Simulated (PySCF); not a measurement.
CH$_{4}$S, triplet, at the geometry of the source list (a higher spin typed on purpose: for a closed-shell molecule this is an excited state); CAMB3LYP/def2-SV(P) (PySCF).

Input for PySCF:
```python
from pyscf import gto, scf, dft

mol = gto.M(
    atom='''
C    -0.50390000   -0.01360000    0.01140000
S     1.12520000    0.78930000   -0.10180000
H    -0.59580000   -0.52580000    0.96380000
H    -1.23950000    0.78140000   -0.05410000
H    -0.63110000   -0.70500000   -0.81550000
H     1.84520000   -0.32630000   -0.00380000
''',
    basis='def2-sv(p)',
    spin=2,
    verbose=4,
)

mf = dft.UKS(mol)
mf.xc = 'camb3lyp'
mf.conv_tol = 1e-7
mf.kernel()
mf.analyze()
```

Output, abridged:

```
PySCF version 2.14.0

[INPUT] verbose = 4
[INPUT] num. atoms = 6
[INPUT] num. electrons = 26
[INPUT] charge = 0
[INPUT] spin (= nelec alpha-beta = 2S) = 2
[INPUT] symmetry False subgroup None
[INPUT] Mole.unit = angstrom
[INPUT] Symbol           X                Y                Z      unit          X                Y                Z       unit  Magmom
[...]
nuclear repulsion = 56.4424557854179
number of shells = 22
number of NR pGTOs = 76
number of NR cGTOs = 40
basis = def2-sv(p)
ecp = {}

******** <class 'pyscf.dft.uks.UKS'> ********
method = UKS
initial guess = minao
damping factor = 0
level_shift factor = 0
DIIS = <class 'pyscf.scf.diis.CDIIS'>
diis_start_cycle = 1
diis_space = 8
diis_damp = 0
SCF conv_tol = 1e-07
SCF conv_tol_grad = None
SCF max_cycles = 50
direct_scf = True
direct_scf_tol = 1e-13
number electrons alpha = 14  beta = 12
XC library pyscf.dft.libxc version 7.1.2
    S. Lehtola, C. Steigemann, M. J. T. Oliveira, and M. A. L. Marques,  SoftwareX 7, 1–5 (2018)
XC functionals = camb3lyp
    T. Yanai, D. P. Tew, and N. C. Handy,  Chem. Phys. Lett. 393, 51 (2004)
radial grids:
    Treutler-Ahlrichs [JCP 102, 346 (1995); DOI:10.1063/1.469408] (M4) radial grids

becke partition: Becke, JCP 88, 2547 (1988); DOI:10.1063/1.454033
pruning grids: <function nwchem_prune>
grids dens level: 3
symmetrized grids: False
atomic radii adjust function: <function treutler_atomic_radii_adjust>
small_rho_cutoff = 0
Set gradient conv threshold to 0.000316228
tot grids = 72232
init E= -438.482739848404

cycle= 1 E= -438.284556497496  delta_E= 0.198  |g|= 0.142  |ddm|= 4.83

cycle= 2 E= -438.296614675232  delta_E= -0.0121  |g|= 0.0981  |ddm|= 0.72

cycle= 3 E= -438.30234216719  delta_E= -0.00573  |g|= 0.0277  |ddm|= 0.355

cycle= 4 E= -438.303478503958  delta_E= -0.00114  |g|= 0.0111  |ddm|= 0.305

cycle= 5 E= -438.303987325412  delta_E= -0.000509  |g|= 0.00668  |ddm|=  0.3

cycle= 6 E= -438.304324978859  delta_E= -0.000338  |g|= 0.00455  |ddm|= 0.298

cycle= 7 E= -438.304530737855  delta_E= -0.000206  |g|= 0.00287  |ddm|= 0.267

cycle= 8 E= -438.304621839715  delta_E= -9.11e-05  |g|= 0.00115  |ddm|= 0.215

cycle= 9 E= -438.304635289225  delta_E= -1.34e-05  |g|= 0.000532  |ddm|= 0.0708

cycle= 10 E= -438.304637344032  delta_E= -2.05e-06  |g|= 0.000151  |ddm|= 0.0289

cycle= 11 E= -438.304637495044  delta_E= -1.51e-07  |g|= 4.45e-05  |ddm|= 0.00752

cycle= 12 E= -438.304637500171  delta_E= -5.13e-09  |g|= 2.51e-05  |ddm|= 0.0028

[...]
converged SCF energy = -438.304637500693  <S^2> = 2.0050225  2S+1 = 3.0033464
Total Energy =                        -438.304637500693161
[...]
[...]
To work with the spin densities directly, `use mulliken_meta_spin()` only printing them here.

 ** Mulliken spin pop alpha/beta on meta-lowdin orthogonal AOs **
 ** Mulliken Spin Density (per AO)  **
spin_pop of  0 C 1s        0.00000
spin_pop of  0 C 2s        0.09326
spin_pop of  0 C 3s        0.00343
spin_pop of  0 C 2px       0.04883
spin_pop of  0 C 2py       0.01108
spin_pop of  0 C 2pz       0.00733
spin_pop of  0 C 3px       0.00200
spin_pop of  0 C 3py       0.00174
spin_pop of  0 C 3pz       0.00062
spin_pop of  0 C 3dxy     -0.00009
spin_pop of  0 C 3dyz      0.00026
spin_pop of  0 C 3dz^2     0.00006
spin_pop of  0 C 3dxz      0.00018
spin_pop of  0 C 3dx2-y2    0.00016
spin_pop of  1 S 1s        0.00000
spin_pop of  1 S 2s        0.00000
spin_pop of  1 S 3s        0.02180
spin_pop of  1 S 4s        0.00058
spin_pop of  1 S 2px       0.00002
spin_pop of  1 S 2py      -0.00000
spin_pop of  1 S 2pz       0.00012
spin_pop of  1 S 3px       0.35891
spin_pop of  1 S 3py       0.01329
spin_pop of  1 S 3pz       0.93901
spin_pop of  1 S 4px       0.01201
spin_pop of  1 S 4py       0.00088
spin_pop of  1 S 4pz       0.00058
spin_pop of  1 S 3dxy      0.01191
spin_pop of  1 S 3dyz      0.00061
spin_pop of  1 S 3dz^2     0.00086
spin_pop of  1 S 3dxz      0.00015
spin_pop of  1 S 3dx2-y2    0.00536
spin_pop of  2 H 1s        0.03941
spin_pop of  2 H 2s        0.01353
spin_pop of  3 H 1s       -0.00393
spin_pop of  3 H 2s        0.01126
spin_pop of  4 H 1s        0.03942
spin_pop of  4 H 2s        0.01353
spin_pop of  5 H 1s        0.29260
spin_pop of  5 H 2s        0.05923
 ** Mulliken Spin Density (per atom)  **
spin density of  0 C =      0.16887
spin density of  1 S =      1.36609
spin density of  2 H =      0.05294
spin density of  3 H =      0.00733
spin density of  4 H =      0.05295
spin density of  5 H =      0.35182
 ** Mulliken pop alpha/beta on meta-lowdin orthogonal AOs **
 ** Mulliken pop       alpha | beta **
[...]
In total            14.00000 | 12.00000
 ** Mulliken atomic charges   ( Nelec_alpha | Nelec_beta ) **
charge of  0C =     -0.41412  (     3.29149      3.12262 )
charge of  1S =      0.31547  (     8.52531      7.15922 )
charge of  2H =      0.09603  (     0.47845      0.42552 )
charge of  3H =      0.10383  (     0.45175      0.44442 )
charge of  4H =      0.09601  (     0.47847      0.42552 )
charge of  5H =     -0.19723  (     0.77453      0.42271 )
Dipole moment(X, Y, Z, Debye): -0.83911,  0.19389, -0.00279
```
